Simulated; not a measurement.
# SiNH4 (doublet): B2PLYP, PBE-QIDH, RPA-PBE over a scan of the distance N1–H4 along a hydrogen transfer, cc-pVDZ, part 2 of 3

Gaussian basis; cc-pVDZ, all electrons in the functionals, frozen cores in the correlation of double hybrids and RPA. Earlier steps stand in the parts before.

### Step 13. PBE-QIDH, 1.109 Å

File in.yaml:

```yaml
crystal:
  periodic: [false, false, false]
  atoms:
    - {symbol: N, position_ang: [-1.992311, 0.019973, -0.019236]}
    - {symbol: H, position_ang: [-2.289591, 0.987807, -0.019236]}
    - {symbol: H, position_ang: [-2.289591, -0.382326, 0.861023]}
    - {symbol: H, position_ang: [-0.883311, 0.019973, -0.019236]}
    - {symbol: Si, position_ang: [1.134689, 0.019973, -0.019236]}
    - {symbol: H, position_ang: [1.531123, -1.459540, -0.019236]}
basis:
  gaussian: {orbitals: cc-pVDZ}
magnetization: {spin_polarized: true, initial_magnetization: 1}
hamiltonian: {xc: {name: PBE-QIDH}}
correlation: {electrons: outside_noble_gas}
```

Launch:

```bash
$ dft run in.yaml --threads 1 --pin off --events-out ev --progress --plain --max-ram 2393MiB
```

What it wrote, cut to the lines that bear on the results:

```text
Functional definition: PBE-QIDH
  name "PBE-QIDH"
  cite "Brémond, Sancho-García, Pérez-Jiménez & Adamo, J. Chem. Phys. 141, 031101 (2014) doi:10.1063/1.4890314"
  cite "Perdew, Burke & Ernzerhof, Phys. Rev. Lett. 77, 3865 (1996) doi:10.1103/PhysRevLett.77.3865"
[...]
494 factors; integrals over basis functions are off by at most 1.3e-3 eV
[...]
mean field -9418.35014802 eV, -346.1179839527 hartree, gradient 2.4e-6 eV, S^2 0.760777; 4 other end points of the search recorded, 0 dependent functions left out
6 core orbitals not correlated: weight in the atoms' cores, before any rotation towards them, 1.000 or more for the frozen orbitals, at most 0.000 for the correlated occupied ones
reference -9418.35015768 eV, -346.1179843077 hartree; 7, 6 occupied and 39, 40 virtual orbitals, 494 factors
second order -8.07595373 eV of doubles, -0.00000000 eV of singles
Total energy: -9421.04214225 eV, -346.2169129161 hartree
```

Run time: 4.1 s. Hardware: 1 thread of Arm Neoverse V1, shared host.

From the report: ⟨S²⟩ of the determinant 0.761 (pure doublet: 0.75).

From 1.012 Å: +17.6 kJ/mol.

### Step 14. PBE-QIDH, 1.205 Å

File in.yaml:

```yaml
crystal:
  periodic: [false, false, false]
  atoms:
    - {symbol: N, position_ang: [-1.994409, 0.019973, -0.019236]}
    - {symbol: H, position_ang: [-2.291689, 0.987807, -0.019236]}
    - {symbol: H, position_ang: [-2.291688, -0.382326, 0.861023]}
    - {symbol: H, position_ang: [-0.789409, 0.019973, -0.019236]}
    - {symbol: Si, position_ang: [1.132591, 0.019973, -0.019236]}
    - {symbol: H, position_ang: [1.529025, -1.459540, -0.019236]}
basis:
  gaussian: {orbitals: cc-pVDZ}
magnetization: {spin_polarized: true, initial_magnetization: 1}
hamiltonian: {xc: {name: PBE-QIDH}}
correlation: {electrons: outside_noble_gas}
```

The command is unchanged.

What it wrote, cut to the lines that bear on the results:

```text
Functional definition: PBE-QIDH
  name "PBE-QIDH"
  cite "Brémond, Sancho-García, Pérez-Jiménez & Adamo, J. Chem. Phys. 141, 031101 (2014) doi:10.1063/1.4890314"
  cite "Perdew, Burke & Ernzerhof, Phys. Rev. Lett. 77, 3865 (1996) doi:10.1103/PhysRevLett.77.3865"
[...]
495 factors; integrals over basis functions are off by at most 1.5e-3 eV
[...]
mean field -9417.89679964 eV, -346.1013237070 hartree, gradient 7.1e-6 eV, S^2 0.764983; 5 other end points of the search recorded, 0 dependent functions left out
6 core orbitals not correlated: weight in the atoms' cores, before any rotation towards them, 1.000 or more for the frozen orbitals, at most 0.000 for the correlated occupied ones
reference -9417.89680924 eV, -346.1013240597 hartree; 7, 6 occupied and 39, 40 virtual orbitals, 495 factors
second order -8.22825566 eV of doubles, -0.00000000 eV of singles
Total energy: -9420.63956112 eV, -346.2021183324 hartree
```

Wall time 5.5 s (1 thread of Arm Neoverse V1, shared host).

From the report: ⟨S²⟩ of the determinant 0.765 (pure doublet: 0.75).

From 1.012 Å: +56.4 kJ/mol.

### Step 15. PBE-QIDH, 1.302 Å

File in.yaml:

```yaml
crystal:
  periodic: [false, false, false]
  atoms:
    - {symbol: N, position_ang: [-1.996529, 0.019973, -0.019236]}
    - {symbol: H, position_ang: [-2.293809, 0.987807, -0.019236]}
    - {symbol: H, position_ang: [-2.293808, -0.382326, 0.861023]}
    - {symbol: H, position_ang: [-0.694529, 0.019973, -0.019236]}
    - {symbol: Si, position_ang: [1.130471, 0.019973, -0.019236]}
    - {symbol: H, position_ang: [1.526905, -1.459540, -0.019236]}
basis:
  gaussian: {orbitals: cc-pVDZ}
magnetization: {spin_polarized: true, initial_magnetization: 1}
hamiltonian: {xc: {name: PBE-QIDH}}
correlation: {electrons: outside_noble_gas}
```

Launched as before.

What it wrote, cut to the lines that bear on the results:

```text
Functional definition: PBE-QIDH
  name "PBE-QIDH"
  cite "Brémond, Sancho-García, Pérez-Jiménez & Adamo, J. Chem. Phys. 141, 031101 (2014) doi:10.1063/1.4890314"
  cite "Perdew, Burke & Ernzerhof, Phys. Rev. Lett. 77, 3865 (1996) doi:10.1103/PhysRevLett.77.3865"
[...]
494 factors; integrals over basis functions are off by at most 1.6e-3 eV
[...]
mean field -9417.39075605 eV, -346.0827269480 hartree, gradient 1.8e-6 eV, S^2 0.880678; 6 other end points of the search recorded, 0 dependent functions left out
6 core orbitals not correlated: weight in the atoms' cores, before any rotation towards them, 1.000 or more for the frozen orbitals, at most 0.000 for the correlated occupied ones
reference -9417.39076602 eV, -346.0827273144 hartree; 7, 6 occupied and 39, 40 virtual orbitals, 494 factors
second order -8.17544255 eV of doubles, -0.00000000 eV of singles
Total energy: -9420.11591353 eV, -346.1828746385 hartree
```

Wall time 8.5 s (1 thread of Arm Neoverse V1, shared host).

From the report: ⟨S²⟩ of the determinant 0.881 (pure doublet: 0.75).

From 1.012 Å: +107.0 kJ/mol.

### Step 16. PBE-QIDH, 1.398 Å

File in.yaml:

```yaml
crystal:
  periodic: [false, false, false]
  atoms:
    - {symbol: N, position_ang: [-1.998627, 0.019973, -0.019236]}
    - {symbol: H, position_ang: [-2.295907, 0.987807, -0.019236]}
    - {symbol: H, position_ang: [-2.295906, -0.382326, 0.861023]}
    - {symbol: H, position_ang: [-0.600627, 0.019973, -0.019236]}
    - {symbol: Si, position_ang: [1.128373, 0.019973, -0.019236]}
    - {symbol: H, position_ang: [1.524807, -1.459540, -0.019236]}
basis:
  gaussian: {orbitals: cc-pVDZ}
magnetization: {spin_polarized: true, initial_magnetization: 1}
hamiltonian: {xc: {name: PBE-QIDH}}
correlation: {electrons: outside_noble_gas}
```

The command is unchanged.

What it wrote, cut to the lines that bear on the results:

```text
Functional definition: PBE-QIDH
  name "PBE-QIDH"
  cite "Brémond, Sancho-García, Pérez-Jiménez & Adamo, J. Chem. Phys. 141, 031101 (2014) doi:10.1063/1.4890314"
  cite "Perdew, Burke & Ernzerhof, Phys. Rev. Lett. 77, 3865 (1996) doi:10.1103/PhysRevLett.77.3865"
[...]
494 factors; integrals over basis functions are off by at most 1.5e-3 eV
[...]
mean field -9417.11019909 eV, -346.0724166701 hartree, gradient 2.1e-6 eV, S^2 1.018168; 6 other end points of the search recorded, 0 dependent functions left out
6 core orbitals not correlated: weight in the atoms' cores, before any rotation towards them, 1.000 or more for the frozen orbitals, at most 0.000 for the correlated occupied ones
reference -9417.11020894 eV, -346.0724170319 hartree; 7, 6 occupied and 39, 40 virtual orbitals, 494 factors
second order -7.95455692 eV of doubles, -0.00000000 eV of singles
Total energy: -9419.76172791 eV, -346.1698585569 hartree
```

Wall time 7 s (1 thread of Arm Neoverse V1, shared host).

From the report: ⟨S²⟩ of the determinant 1.018 (pure doublet: 0.75).

From 1.012 Å: +141.1 kJ/mol.

### Step 17. PBE-QIDH, 1.494 Å

File in.yaml:

```yaml
crystal:
  periodic: [false, false, false]
  atoms:
    - {symbol: N, position_ang: [-2.000725, 0.019973, -0.019236]}
    - {symbol: H, position_ang: [-2.298005, 0.987807, -0.019236]}
    - {symbol: H, position_ang: [-2.298004, -0.382326, 0.861023]}
    - {symbol: H, position_ang: [-0.506725, 0.019973, -0.019236]}
    - {symbol: Si, position_ang: [1.126275, 0.019973, -0.019236]}
    - {symbol: H, position_ang: [1.522710, -1.459540, -0.019236]}
basis:
  gaussian: {orbitals: cc-pVDZ}
magnetization: {spin_polarized: true, initial_magnetization: 1}
hamiltonian: {xc: {name: PBE-QIDH}}
correlation: {electrons: outside_noble_gas}
```

Same command.

What it wrote, cut to the lines that bear on the results:

```text
Functional definition: PBE-QIDH
  name "PBE-QIDH"
  cite "Brémond, Sancho-García, Pérez-Jiménez & Adamo, J. Chem. Phys. 141, 031101 (2014) doi:10.1063/1.4890314"
  cite "Perdew, Burke & Ernzerhof, Phys. Rev. Lett. 77, 3865 (1996) doi:10.1103/PhysRevLett.77.3865"
[...]
497 factors; integrals over basis functions are off by at most 1.4e-3 eV
[...]
mean field -9417.01848133 eV, -346.0690461044 hartree, gradient 1.5e-6 eV, S^2 1.121930; 5 other end points of the search recorded, 0 dependent functions left out
6 core orbitals not correlated: weight in the atoms' cores, before any rotation towards them, 1.000 or more for the frozen orbitals, at most 0.000 for the correlated occupied ones
reference -9417.01849106 eV, -346.0690464622 hartree; 7, 6 occupied and 39, 40 virtual orbitals, 497 factors
second order -7.65621287 eV of doubles, -0.00000000 eV of singles
Total energy: -9419.57056202 eV, -346.1628333401 hartree
```

Wall time 6 s (1 thread of Arm Neoverse V1, shared host).

From the report: ⟨S²⟩ of the determinant 1.122 (pure doublet: 0.75).

From 1.012 Å: +159.6 kJ/mol.

### Step 18. PBE-QIDH, 1.591 Å

File in.yaml:

```yaml
crystal:
  periodic: [false, false, false]
  atoms:
    - {symbol: N, position_ang: [-2.002845, 0.019973, -0.019236]}
    - {symbol: H, position_ang: [-2.300124, 0.987807, -0.019236]}
    - {symbol: H, position_ang: [-2.300124, -0.382326, 0.861023]}
    - {symbol: H, position_ang: [-0.411845, 0.019973, -0.019236]}
    - {symbol: Si, position_ang: [1.124155, 0.019973, -0.019236]}
    - {symbol: H, position_ang: [1.520590, -1.459540, -0.019236]}
basis:
  gaussian: {orbitals: cc-pVDZ}
magnetization: {spin_polarized: true, initial_magnetization: 1}
hamiltonian: {xc: {name: PBE-QIDH}}
correlation: {electrons: outside_noble_gas}
```

The command is unchanged.

What it wrote, cut to the lines that bear on the results:

```text
Functional definition: PBE-QIDH
  name "PBE-QIDH"
  cite "Brémond, Sancho-García, Pérez-Jiménez & Adamo, J. Chem. Phys. 141, 031101 (2014) doi:10.1063/1.4890314"
  cite "Perdew, Burke & Ernzerhof, Phys. Rev. Lett. 77, 3865 (1996) doi:10.1103/PhysRevLett.77.3865"
[...]
497 factors; integrals over basis functions are off by at most 1.2e-3 eV
[...]
mean field -9417.01789948 eV, -346.0690247220 hartree, gradient 1.3e-6 eV, S^2 1.173112; 5 other end points of the search recorded, 0 dependent functions left out
6 core orbitals not correlated: weight in the atoms' cores, before any rotation towards them, 1.000 or more for the frozen orbitals, at most 0.000 for the correlated occupied ones
reference -9417.01790919 eV, -346.0690250786 hartree; 7, 6 occupied and 39, 40 virtual orbitals, 497 factors
second order -7.40760772 eV of doubles, -0.00000000 eV of singles
Total energy: -9419.48711176 eV, -346.1597665994 hartree
```

It took 6.5 s on 1 thread of Arm Neoverse V1, shared host.

From the report: ⟨S²⟩ of the determinant 1.173 (pure doublet: 0.75).

From 1.012 Å: +167.6 kJ/mol.

### Step 19. PBE-QIDH, 1.687 Å

File in.yaml:

```yaml
crystal:
  periodic: [false, false, false]
  atoms:
    - {symbol: N, position_ang: [-2.004942, 0.019973, -0.019236]}
    - {symbol: H, position_ang: [-2.302222, 0.987807, -0.019236]}
    - {symbol: H, position_ang: [-2.302222, -0.382326, 0.861023]}
    - {symbol: H, position_ang: [-0.317942, 0.019973, -0.019236]}
    - {symbol: Si, position_ang: [1.122058, 0.019973, -0.019236]}
    - {symbol: H, position_ang: [1.518492, -1.459540, -0.019236]}
basis:
  gaussian: {orbitals: cc-pVDZ}
magnetization: {spin_polarized: true, initial_magnetization: 1}
hamiltonian: {xc: {name: PBE-QIDH}}
correlation: {electrons: outside_noble_gas}
```

The command is unchanged.

What it wrote, cut to the lines that bear on the results:

```text
Functional definition: PBE-QIDH
  name "PBE-QIDH"
  cite "Brémond, Sancho-García, Pérez-Jiménez & Adamo, J. Chem. Phys. 141, 031101 (2014) doi:10.1063/1.4890314"
  cite "Perdew, Burke & Ernzerhof, Phys. Rev. Lett. 77, 3865 (1996) doi:10.1103/PhysRevLett.77.3865"
[...]
496 factors; integrals over basis functions are off by at most 1.3e-3 eV
[...]
mean field -9416.97164981 eV, -346.0673250779 hartree, gradient 2.0e-6 eV, S^2 1.200178; 3 other end points of the search recorded, 0 dependent functions left out
6 core orbitals not correlated: weight in the atoms' cores, before any rotation towards them, 1.000 or more for the frozen orbitals, at most 0.000 for the correlated occupied ones
reference -9416.97165951 eV, -346.0673254344 hartree; 7, 6 occupied and 39, 40 virtual orbitals, 496 factors
second order -7.23152424 eV of doubles, -0.00000000 eV of singles
Total energy: -9419.38216759 eV, -346.1559099725 hartree
```

Run time: 4.8 s. Hardware: 1 thread of Arm Neoverse V1, shared host.

From the report: ⟨S²⟩ of the determinant 1.200 (pure doublet: 0.75).

From 1.012 Å: +177.8 kJ/mol.

### Step 20. RPA-PBE, 0.942 Å

File in.yaml:

```yaml
crystal:
  periodic: [false, false, false]
  atoms:
    - {symbol: N, position_ang: [-1.988662, 0.019973, -0.019236]}
    - {symbol: H, position_ang: [-2.285942, 0.987807, -0.019236]}
    - {symbol: H, position_ang: [-2.285941, -0.382326, 0.861023]}
    - {symbol: H, position_ang: [-1.046662, 0.019973, -0.019236]}
    - {symbol: Si, position_ang: [1.138338, 0.019973, -0.019236]}
    - {symbol: H, position_ang: [1.534772, -1.459540, -0.019236]}
basis:
  gaussian: {orbitals: cc-pVDZ}
magnetization: {spin_polarized: true, initial_magnetization: 1}
hamiltonian: {xc: {name: PBE}}
correlation: {method: rpa, electrons: outside_noble_gas}
```

Same command.

What it wrote, cut to the lines that bear on the results:

```text
Functional definition: PBE
  name "PBE"
  cite "Perdew, Burke & Ernzerhof, Phys. Rev. Lett. 77, 3865 (1996) doi:10.1103/PhysRevLett.77.3865"
  parent pbe
[...]
493 factors; integrals over basis functions are off by at most 1.3e-3 eV
[...]
mean field -9423.26943687 eV, -346.2987644835 hartree, gradient 1.4e-6 eV, S^2 0.754681; 6 other end points of the search recorded, 0 dependent functions left out
6 core orbitals not correlated: weight in the atoms' cores, before any rotation towards them, 1.000 or more for the frozen orbitals, at most 0.000 for the correlated occupied ones
reference -9404.00187559 eV, -345.5906946666 hartree; 7, 6 occupied and 39, 40 virtual orbitals, 493 factors
Total energy: -9416.63947104 eV, -346.0551177332 hartree
```

It took 5.5 s on 1 thread of Arm Neoverse V1, shared host.

From the report: ⟨S²⟩ of the determinant 0.755 (pure doublet: 0.75).

### Step 21. RPA-PBE, 1.012 Å

File in.yaml:

```yaml
crystal:
  periodic: [false, false, false]
  atoms:
    - {symbol: N, position_ang: [-1.990202, 0.019973, -0.019236]}
    - {symbol: H, position_ang: [-2.287482, 0.987807, -0.019236]}
    - {symbol: H, position_ang: [-2.287481, -0.382326, 0.861023]}
    - {symbol: H, position_ang: [-0.977741, 0.019973, -0.019236]}
    - {symbol: Si, position_ang: [1.136798, 0.019973, -0.019236]}
    - {symbol: H, position_ang: [1.533233, -1.459540, -0.019236]}
basis:
  gaussian: {orbitals: cc-pVDZ}
magnetization: {spin_polarized: true, initial_magnetization: 1}
hamiltonian: {xc: {name: PBE}}
correlation: {method: rpa, electrons: outside_noble_gas}
```

Same command.

What it wrote, cut to the lines that bear on the results:

```text
Functional definition: PBE
  name "PBE"
  cite "Perdew, Burke & Ernzerhof, Phys. Rev. Lett. 77, 3865 (1996) doi:10.1103/PhysRevLett.77.3865"
  parent pbe
[...]
493 factors; integrals over basis functions are off by at most 1.3e-3 eV
[...]
mean field -9423.46767569 eV, -346.3060496259 hartree, gradient 5.7e-6 eV, S^2 0.754916; 5 other end points of the search recorded, 0 dependent functions left out
6 core orbitals not correlated: weight in the atoms' cores, before any rotation towards them, 1.000 or more for the frozen orbitals, at most 0.000 for the correlated occupied ones
reference -9404.03868581 eV, -345.5920474173 hartree; 7, 6 occupied and 39, 40 virtual orbitals, 493 factors
Total energy: -9416.80404303 eV, -346.0611656424 hartree
```

Wall time 4.4 s (1 thread of Arm Neoverse V1, shared host).

From the report: ⟨S²⟩ of the determinant 0.755 (pure doublet: 0.75).

### Step 22. RPA-PBE, 1.109 Å

File in.yaml:

```yaml
crystal:
  periodic: [false, false, false]
  atoms:
    - {symbol: N, position_ang: [-1.992311, 0.019973, -0.019236]}
    - {symbol: H, position_ang: [-2.289591, 0.987807, -0.019236]}
    - {symbol: H, position_ang: [-2.289591, -0.382326, 0.861023]}
    - {symbol: H, position_ang: [-0.883311, 0.019973, -0.019236]}
    - {symbol: Si, position_ang: [1.134689, 0.019973, -0.019236]}
    - {symbol: H, position_ang: [1.531123, -1.459540, -0.019236]}
basis:
  gaussian: {orbitals: cc-pVDZ}
magnetization: {spin_polarized: true, initial_magnetization: 1}
hamiltonian: {xc: {name: PBE}}
correlation: {method: rpa, electrons: outside_noble_gas}
```

Same command.

What it wrote, cut to the lines that bear on the results:

```text
Functional definition: PBE
  name "PBE"
  cite "Perdew, Burke & Ernzerhof, Phys. Rev. Lett. 77, 3865 (1996) doi:10.1103/PhysRevLett.77.3865"
  parent pbe
[...]
494 factors; integrals over basis functions are off by at most 1.3e-3 eV
[...]
mean field -9423.39902672 eV, -346.3035268227 hartree, gradient 8.6e-6 eV, S^2 0.755577; 6 other end points of the search recorded, 0 dependent functions left out
6 core orbitals not correlated: weight in the atoms' cores, before any rotation towards them, 1.000 or more for the frozen orbitals, at most 0.000 for the correlated occupied ones
reference -9403.70380708 eV, -345.5797408508 hartree; 7, 6 occupied and 39, 40 virtual orbitals, 494 factors
Total energy: -9416.67140099 eV, -346.0562911371 hartree
```

Run time: 5.5 s. Hardware: 1 thread of Arm Neoverse V1, shared host.

From the report: ⟨S²⟩ of the determinant 0.756 (pure doublet: 0.75).

From 1.012 Å: +12.8 kJ/mol.

### Step 23. RPA-PBE, 1.205 Å

File in.yaml:

```yaml
crystal:
  periodic: [false, false, false]
  atoms:
    - {symbol: N, position_ang: [-1.994409, 0.019973, -0.019236]}
    - {symbol: H, position_ang: [-2.291689, 0.987807, -0.019236]}
    - {symbol: H, position_ang: [-2.291688, -0.382326, 0.861023]}
    - {symbol: H, position_ang: [-0.789409, 0.019973, -0.019236]}
    - {symbol: Si, position_ang: [1.132591, 0.019973, -0.019236]}
    - {symbol: H, position_ang: [1.529025, -1.459540, -0.019236]}
basis:
  gaussian: {orbitals: cc-pVDZ}
magnetization: {spin_polarized: true, initial_magnetization: 1}
hamiltonian: {xc: {name: PBE}}
correlation: {method: rpa, electrons: outside_noble_gas}
```

Same command.

What it wrote, cut to the lines that bear on the results:

```text
Functional definition: PBE
  name "PBE"
  cite "Perdew, Burke & Ernzerhof, Phys. Rev. Lett. 77, 3865 (1996) doi:10.1103/PhysRevLett.77.3865"
  parent pbe
[...]
495 factors; integrals over basis functions are off by at most 1.5e-3 eV
[...]
mean field -9423.13423132 eV, -346.2937957711 hartree, gradient 7.3e-6 eV, S^2 0.755945; 6 other end points of the search recorded, 0 dependent functions left out
6 core orbitals not correlated: weight in the atoms' cores, before any rotation towards them, 1.000 or more for the frozen orbitals, at most 0.000 for the correlated occupied ones
reference -9403.08392609 eV, -345.5569606448 hartree; 7, 6 occupied and 39, 40 virtual orbitals, 495 factors
Total energy: -9416.32025662 eV, -346.0433868195 hartree
```

It took 4.3 s on 1 thread of Arm Neoverse V1, shared host.

From the report: ⟨S²⟩ of the determinant 0.756 (pure doublet: 0.75).

From 1.012 Å: +46.7 kJ/mol.

### Step 24. RPA-PBE, 1.302 Å

File in.yaml:

```yaml
crystal:
  periodic: [false, false, false]
  atoms:
    - {symbol: N, position_ang: [-1.996529, 0.019973, -0.019236]}
    - {symbol: H, position_ang: [-2.293809, 0.987807, -0.019236]}
    - {symbol: H, position_ang: [-2.293808, -0.382326, 0.861023]}
    - {symbol: H, position_ang: [-0.694529, 0.019973, -0.019236]}
    - {symbol: Si, position_ang: [1.130471, 0.019973, -0.019236]}
    - {symbol: H, position_ang: [1.526905, -1.459540, -0.019236]}
basis:
  gaussian: {orbitals: cc-pVDZ}
magnetization: {spin_polarized: true, initial_magnetization: 1}
hamiltonian: {xc: {name: PBE}}
correlation: {method: rpa, electrons: outside_noble_gas}
```

Same command.

What it wrote, cut to the lines that bear on the results:

```text
Functional definition: PBE
  name "PBE"
  cite "Perdew, Burke & Ernzerhof, Phys. Rev. Lett. 77, 3865 (1996) doi:10.1103/PhysRevLett.77.3865"
  parent pbe
[...]
494 factors; integrals over basis functions are off by at most 1.6e-3 eV
[...]
mean field -9422.80866280 eV, -346.2818313489 hartree, gradient 2.4e-6 eV, S^2 0.754224; 8 other end points of the search recorded, 0 dependent functions left out
6 core orbitals not correlated: weight in the atoms' cores, before any rotation towards them, 1.000 or more for the frozen orbitals, at most 0.000 for the correlated occupied ones
reference -9402.38091126 eV, -345.5311253263 hartree; 7, 6 occupied and 39, 40 virtual orbitals, 494 factors
Total energy: -9415.92253449 eV, -346.0287708009 hartree
```

It took 6.5 s on 1 thread of Arm Neoverse V1, shared host.

From the report: ⟨S²⟩ of the determinant 0.754 (pure doublet: 0.75).

From 1.012 Å: +85.1 kJ/mol.

### Step 25. RPA-PBE, 1.398 Å

File in.yaml:

```yaml
crystal:
  periodic: [false, false, false]
  atoms:
    - {symbol: N, position_ang: [-1.998627, 0.019973, -0.019236]}
    - {symbol: H, position_ang: [-2.295907, 0.987807, -0.019236]}
    - {symbol: H, position_ang: [-2.295906, -0.382326, 0.861023]}
    - {symbol: H, position_ang: [-0.600627, 0.019973, -0.019236]}
    - {symbol: Si, position_ang: [1.128373, 0.019973, -0.019236]}
    - {symbol: H, position_ang: [1.524807, -1.459540, -0.019236]}
basis:
  gaussian: {orbitals: cc-pVDZ}
magnetization: {spin_polarized: true, initial_magnetization: 1}
hamiltonian: {xc: {name: PBE}}
correlation: {method: rpa, electrons: outside_noble_gas}
```

Same command.

What it wrote, cut to the lines that bear on the results:

```text
Functional definition: PBE
  name "PBE"
  cite "Perdew, Burke & Ernzerhof, Phys. Rev. Lett. 77, 3865 (1996) doi:10.1103/PhysRevLett.77.3865"
  parent pbe
[...]
494 factors; integrals over basis functions are off by at most 1.5e-3 eV
[...]
mean field -9422.50782254 eV, -346.2707756732 hartree, gradient 2.7e-6 eV, S^2 0.771261; 9 other end points of the search recorded, 0 dependent functions left out
6 core orbitals not correlated: weight in the atoms' cores, before any rotation towards them, 1.000 or more for the frozen orbitals, at most 0.000 for the correlated occupied ones
reference -9401.88906613 eV, -345.5130503508 hartree; 7, 6 occupied and 39, 40 virtual orbitals, 494 factors
Total energy: -9415.57976512 eV, -346.0161742591 hartree
```

Wall time 7 s (1 thread of Arm Neoverse V1, shared host).

From the report: ⟨S²⟩ of the determinant 0.771 (pure doublet: 0.75).

From 1.012 Å: +118.1 kJ/mol.

(Part 2 of 3 ends here.)
